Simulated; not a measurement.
# AlNH (quartet): one geometry, many settings at distance N2–H3 = 1.028 Å

What do other methods and options give for AlNH (quartet) at this geometry, and how long do they take?

Program: an electronic-structure code, Gaussian basis. Level of theory: the settings change from run to run. These are calculated values, not measurements.

20 further runs of the same task are left out: 6 for a known fault of the program, 12 that didn't finish, 2 set aside as unsound or not needed.

## 1. What is computed

The geometry derives from a PBE0/def2-TZVP stationary point (not a proven minimum). One bond is set to the value named and the two fragments are kept rigid.

3 atoms, charge 0, spin multiplicity 4.

Atoms are counted from 1 here; the program's logs count them from 0.

Bond lengths: Al1–N2 1.909 Å, N2–H3 1.029 Å. Angles: Al1–N2–H3 108.4°.

## 2. HF/STO-3G

in.yaml reads:

```yaml
crystal:
  periodic: [false, false, false]
  atoms:
    - {symbol: Al, position_ang: [0.000000, -0.031887, 0.689947]}
    - {symbol: N, position_ang: [0.000000, 0.120874, -1.212902]}
    - {symbol: H, position_ang: [0.000000, -0.826124, -1.614269]}
basis:
  gaussian: {orbitals: STO-3G}
magnetization: {spin_polarized: false, initial_magnetization: 3}
hamiltonian: {xc: hf}
scf: {lower_state_search: off}
output: {forces: true, orbitals: {seedname: orbitals}}
```

Run with:

```console
> dft run in.yaml --threads 1 --pin off --events-out ev --progress --plain --max-ram 2393MiB
```

Standard output:

```text
Functional definition: HF
  name "HF"
  cite "Fock, Z. Phys. 61, 126 (1930) doi:10.1007/BF01340294"
  parent pbe
  exchange = exact_x
  correlation = 0
these checks for a lower state are left out or cut short: stability, starts, cluster_reference, orbital_swaps, neighbouring_geometries, increment
170 factors; integrals over basis functions are off by at most 2.4e-5 eV
mean field evaluation 1: about -7975.8923 eV, gradient 6.3e0 eV
mean field evaluation 2: about -7975.9213 eV, gradient 6.3e0 eV
mean field evaluation 4: about -7976.2869 eV, gradient 1.5e0 eV
mean field evaluation 8: about -7976.4104 eV, gradient 8.1e-2 eV
mean field -7976.41037962 eV, -293.1276748459 hartree, gradient 1.1e-6 eV, S^2 3.750000; 0 other end points of the search recorded, 0 dependent functions left out
the calculation of the forces begins
reference -7976.41037962 eV, -293.1276748459 hartree; 12, 9 occupied and 3, 6 virtual orbitals, 170 factors
Total energy: -7976.41037962 eV, -293.1276748459 hartree
Atom 0 at     0.000000    -0.031887     0.689947 Å, force    -0.000000    -0.019244    -0.607883 eV/Å
Atom 1 at     0.000000     0.120874    -1.212902 Å, force     0.000000     1.635041     1.155978 eV/Å
Atom 2 at     0.000000    -0.826124    -1.614269 Å, force    -0.000000    -1.615797    -0.548095 eV/Å
Dipole moment:     0.000000    -0.252555     0.620850 e Å
Checks for a lower state left out: stability, starts, cluster_reference, orbital_swaps, neighbouring_geometries, increment
```

Wall time 0.09 s (1 thread of Arm Neoverse V2, shared host).

## 3. CASCI(7,6)/6-31G

in.yaml reads:

```yaml
crystal:
  periodic: [false, false, false]
  atoms:
    - {symbol: Al, position_ang: [0.000000, -0.031887, 0.689947]}
    - {symbol: N, position_ang: [0.000000, 0.120874, -1.212902]}
    - {symbol: H, position_ang: [0.000000, -0.826124, -1.614269]}
basis:
  gaussian: {orbitals: 6-31G}
magnetization: {spin_polarized: false, initial_magnetization: 3}
correlation: {active_space: {window: {electrons: 7, orbitals: 6}, fixed_orbitals: true}}
```

The command is unchanged.

Standard output:

```text
Functional definition: HF
  name "HF"
  cite "Fock, Z. Phys. 61, 126 (1930) doi:10.1007/BF01340294"
  parent pbe
  exchange = exact_x
  correlation = 0
302 factors; integrals over basis functions are off by at most 2.8e-4 eV
mean field evaluation 1: about -8074.8190 eV, gradient 1.2e1 eV
mean field evaluation 2: about -8074.8212 eV, gradient 1.2e1 eV
mean field evaluation 4: about -8075.5592 eV, gradient 3.6e0 eV
mean field evaluation 8: about -8075.6950 eV, gradient 3.7e-1 eV
mean field evaluation 16: about -8075.0987 eV, gradient 4.5e0 eV
mean field evaluation 32: about -8074.8429 eV, gradient 2.1e-6 eV
mean field evaluation 64: about -8075.6688 eV, gradient 9.2e-1 eV
mean field evaluation 96: about -8074.8429 eV, gradient 2.0e-3 eV
mean field evaluation 128: about -8075.6997 eV, gradient 4.5e-3 eV
mean field -8075.69972226 eV, -296.7764908871 hartree, gradient 1.9e-6 eV, S^2 3.750000; 14 other end points of the search recorded, 0 dependent functions left out
reference -8075.69972226 eV, -296.7764908871 hartree; 12, 9 occupied and 12, 15 virtual orbitals, 302 factors
state -8075.78140070 eV, -296.7794925146 hartree
Total energy: -8075.78140070 eV, -296.7794925146 hartree
```

Run time: 0.33 s. Hardware: 1 thread of Arm Neoverse V2, shared host.

From the report: 46 determinants; active occupations 2.00, 1.99, 1.00, 1.00, 1.00, 0.01.

## 4. CASCI(3,6)/6-31G

in.yaml: that of step 3 with these lines changed.

```diff
@@ -9,2 +9,3 @@
 magnetization: {spin_polarized: false, initial_magnetization: 3}
-correlation: {active_space: {window: {electrons: 7, orbitals: 6}, fixed_orbitals: true}}
+correlation: {active_space: {window: {electrons: 3, orbitals: 6}, fixed_orbitals: true, states: [{multiplicity: 4, weights: [1, 0.5, 0.5, 1]}], root: 3}}
+output: {forces: true}
```

The command is unchanged.

Standard output (excerpt; [...] marks lines left out):

```text
Functional definition: HF
  name "HF"
  cite "Fock, Z. Phys. 61, 126 (1930) doi:10.1007/BF01340294"
  parent pbe
[...]
514 factors; integrals over basis functions are off by at most 1.1e-7 eV
[...]
mean field -8075.69983235 eV, -296.7764949331 hartree, gradient 2.0e-6 eV, S^2 3.750000; 14 other end points of the search recorded, 0 dependent functions left out
reference -8075.69983235 eV, -296.7764949331 hartree; 12, 9 occupied and 12, 15 virtual orbitals, 514 factors
state -8075.70663835 eV, -296.7767450486 hartree
state -8075.10555603 eV, -296.7546556810 hartree
state -8072.20984059 eV, -296.6482401015 hartree
state -8070.12940179 eV, -296.5717853855 hartree
[...]
Total energy: -8070.12940179 eV, -296.5717853855 hartree
Atom 0 at     0.000000    -0.031887     0.689947 Å, force     0.000000    -0.226197     2.424314 eV/Å
Atom 1 at     0.000000     0.120874    -1.212902 Å, force     0.000000    -0.183631    -2.661453 eV/Å
Atom 2 at     0.000000    -0.826124    -1.614269 Å, force    -0.000000     0.409828     0.237139 eV/Å
Dipole moment:    -0.000000    -0.232890     0.300512 e Å
```

It took 0.6 s on 1 thread of Arm Neoverse V2, shared host.

From the report: 12 determinants; active occupations (of the averaged states) 1.00, 0.67, 0.67, 0.50, 0.17, 0.00.

## 5. HF/6-31G

in.yaml reads:

```yaml
crystal:
  periodic: [false, false, false]
  atoms:
    - {symbol: Al, position_ang: [0.000000, -0.031887, 0.689947]}
    - {symbol: N, position_ang: [0.000000, 0.120874, -1.212902]}
    - {symbol: H, position_ang: [0.000000, -0.826124, -1.614269]}
basis:
  gaussian: {orbitals: 6-31G}
magnetization: {spin_polarized: false, initial_magnetization: 3}
hamiltonian: {xc: hf}
scf: {lower_state_search: off}
output: {orbitals: {seedname: orbitals}}
```

The command is unchanged.

Standard output:

```text
Functional definition: HF
  name "HF"
  cite "Fock, Z. Phys. 61, 126 (1930) doi:10.1007/BF01340294"
  parent pbe
  exchange = exact_x
  correlation = 0
these checks for a lower state are left out or cut short: stability, starts, cluster_reference, orbital_swaps, neighbouring_geometries, increment
302 factors; integrals over basis functions are off by at most 2.8e-4 eV
mean field evaluation 1: about -8074.8190 eV, gradient 1.2e1 eV
mean field evaluation 2: about -8074.8212 eV, gradient 1.2e1 eV
mean field evaluation 4: about -8075.5592 eV, gradient 3.6e0 eV
mean field evaluation 8: about -8075.6950 eV, gradient 3.7e-1 eV
mean field evaluation 16: about -8075.6997 eV, gradient 1.9e-6 eV
mean field -8075.69972226 eV, -296.7764908871 hartree, gradient 1.9e-6 eV, S^2 3.750000; 0 other end points of the search recorded, 0 dependent functions left out
reference -8075.69972226 eV, -296.7764908871 hartree; 12, 9 occupied and 12, 15 virtual orbitals, 302 factors
Total energy: -8075.69972226 eV, -296.7764908871 hartree
Checks for a lower state left out: stability, starts, cluster_reference, orbital_swaps, neighbouring_geometries, increment
```

It took 0.12 s on 1 thread of Arm Neoverse V2, shared host.

## 6. BCCD(T) on UHF/6-31++G**

in.yaml reads:

```yaml
crystal:
  periodic: [false, false, false]
  atoms:
    - {symbol: Al, position_ang: [0.000000, -0.031887, 0.689947]}
    - {symbol: N, position_ang: [0.000000, 0.120874, -1.212902]}
    - {symbol: H, position_ang: [0.000000, -0.826124, -1.614269]}
basis:
  gaussian: {orbitals: "6-31++G**", point_charges: [{charge: -1.00, position_ang: [4.130, 0.518, -0.618]}]}
magnetization: {spin_polarized: true, initial_magnetization: 3}
correlation: {method: bccd_t, electrons: outside_noble_gas}
output: {forces: true}
```

Same command.

Standard output (excerpt; [...] marks lines left out):

```text
Functional definition: HF
  name "HF"
  cite "Fock, Z. Phys. 61, 126 (1930) doi:10.1007/BF01340294"
  parent pbe
[...]
414 factors; integrals over basis functions are off by at most 8.1e-4 eV
[...]
mean field -8077.20522969 eV, -296.8318172649 hartree, gradient 1.8e-6 eV, S^2 3.776141; 13 other end points of the search recorded, 0 dependent functions left out
determinant -8077.20522969 eV, -296.8318172649 hartree, with singles and doubles -8082.22623805 eV, -297.0163359188 hartree
determinant -8076.93805293 eV, -296.8219987000 hartree, with singles and doubles -8081.93230128 eV, -297.0055339414 hartree
determinant -8076.01608451 eV, -296.7881169853 hartree, with singles and doubles -8080.99253283 eV, -296.9709980879 hartree
determinant -8075.38603713 eV, -296.7649631712 hartree, with singles and doubles -8080.27650396 eV, -296.9446845123 hartree
[...]
6 core orbitals not correlated: weight in the atoms' cores, before any rotation towards them, 1.000 or more for the frozen orbitals, at most 0.000 for the correlated occupied ones
reference -8077.20522969 eV, -296.8318172649 hartree; 6, 3 occupied and 36, 39 virtual orbitals, 414 factors
second order -4.44745919 eV of doubles, -0.00000000 eV of singles
cycle   1  -5.02809963 eV  change    1.5e-2 eV  update   1.3e-2
[...]
cycle  24  -5.02919173 eV  change    3.0e-8 eV  update   8.7e-8
perturbative correction -0.16411990 eV, -0.0060312949 hartree
[...]
Total energy: -8082.39854132 eV, -297.0226679471 hartree
Atom 0 at     0.000000    -0.031887     0.689947 Å, force     0.290761     0.032929     0.324041 eV/Å
Atom 1 at     0.000000     0.120874    -1.212902 Å, force    -0.332088     0.154168    -0.332032 eV/Å
Atom 2 at     0.000000    -0.826124    -1.614269 Å, force     0.199335    -0.115442    -0.083842 eV/Å
Dipole moment:     0.201079    -0.200461     0.045642 e Å
```

Run time: 8 s. Hardware: 1 thread of Arm Neoverse V2, shared host.

From the report: ⟨S²⟩ of the determinant 3.776 (pure quartet: 3.75); correlation -5.1933 eV; largest double amplitude 0.03.

## 7. CCSDT(Q) on UHF/def2-SVP

in.yaml reads:

```yaml
crystal:
  periodic: [false, false, false]
  atoms:
    - {symbol: Al, position_ang: [0.000000, -0.031887, 0.689947]}
    - {symbol: N, position_ang: [0.000000, 0.120874, -1.212902]}
    - {symbol: H, position_ang: [0.000000, -0.826124, -1.614269]}
basis:
  gaussian: {orbitals: def2-SVP}
magnetization: {spin_polarized: true, initial_magnetization: 3}
correlation: {method: ccsdt_q, electrons: outside_noble_gas}
```

Same command.

Standard output (excerpt; [...] marks lines left out):

```text
Functional definition: HF
  name "HF"
  cite "Fock, Z. Phys. 61, 126 (1930) doi:10.1007/BF01340294"
  parent pbe
[...]
625 factors; integrals over basis functions are off by at most 1.7e-7 eV
[...]
mean field -8073.76413743 eV, -296.7053594567 hartree, gradient 1.7e-6 eV, S^2 3.771929; 19 other end points of the search recorded, 0 dependent functions left out
determinant -8073.76413743 eV, -296.7053594567 hartree, with singles and doubles -8078.67898174 eV, -296.8859766537 hartree
determinant -8073.71026193 eV, -296.7033795687 hartree, with singles and doubles -8078.59738418 eV, -296.8829779988 hartree
determinant -8072.77118268 eV, -296.6688690428 hartree, with singles and doubles -8077.65530398 eV, -296.8483571897 hartree
determinant -8072.29761308 eV, -296.6514656808 hartree, with singles and doubles -8077.06441403 eV, -296.8266423847 hartree
[...]
determinant -8070.82055492 eV, -296.5971847948 hartree, with singles and doubles -8076.08874182 eV, -296.7907870924 hartree
determinant -8073.76413743 eV, -296.7053594567 hartree, with singles and doubles -8078.68168648 eV, -296.8860760509 hartree
determinant -8073.71026193 eV, -296.7033795687 hartree, with singles and doubles -8078.60063274 eV, -296.8830973809 hartree
6 core orbitals not correlated: weight in the atoms' cores, before any rotation towards them, 1.000 or more for the frozen orbitals, at most 0.000 for the correlated occupied ones
reference -8073.76413743 eV, -296.7053594567 hartree; 6, 3 occupied and 25, 28 virtual orbitals, 625 factors
second order -4.31931794 eV of doubles, -0.00000000 eV of singles
cycle   1  -4.67556510 eV  change   -3.6e-1 eV  update   7.2e-2
[...]
cycle  26  -5.08760447 eV  change   -5.9e-7 eV  update   7.6e-7
perturbative correction -0.01349098 eV, -0.0004957844 hartree
Total energy: -8078.86523288 eV, -296.8928212570 hartree
```

Wall time 11 s (1 thread of Arm Neoverse V2, shared host).

From the report: ⟨S²⟩ of the determinant 3.772 (pure quartet: 3.75); correlation -5.1011 eV; T1 0.033; largest double amplitude 0.06.

## 8. All runs side by side

Where basis and cores are those of an earlier FCI/6-31G run (-8079.0528 eV), and the state is the same kind, the miss against it is given.

| level | correlated | functions | energy (eV) | from FCI (meV) | time |
| --- | --- | --- | --- | --- | --- |
| HF/STO-3G |  | 15 | -7976.4104 |  | 0.09 s |
| CASCI(7,6)/6-31G |  | 24 | -8075.7814 | 3271.4 | 0.33 s |
| CASCI(3,6)/6-31G (excited root 3 of an average) |  | 24 | -8070.1294 |  | 0.6 s |
| HF/6-31G |  | 24 | -8075.6997 | 3353.1 | 0.12 s |
| BCCD(T) on UHF/6-31++G** (beside a point charge) | outside noble gas | 48 | -8082.3985 |  | 8 s |
| CCSDT(Q) on UHF/def2-SVP | outside noble gas | 37 | -8078.8652 |  | 11 s |

## 9. Summary of results

```
quantity                           value
    runs                               6
quickest               HF/STO-3G, 0.09 s
 slowest  CCSDT(Q) on UHF/def2-SVP, 11 s
```

**Reading.** Total energies in different bases, with other cores or another treatment of relativity can't be set against each other. CCSDT(Q) on UHF/def2-SVP took 122 times as long as HF/STO-3G; the jobs differ in more than the method. Hartree-Fock, CASSCF and CASCI lack dynamic correlation by design.
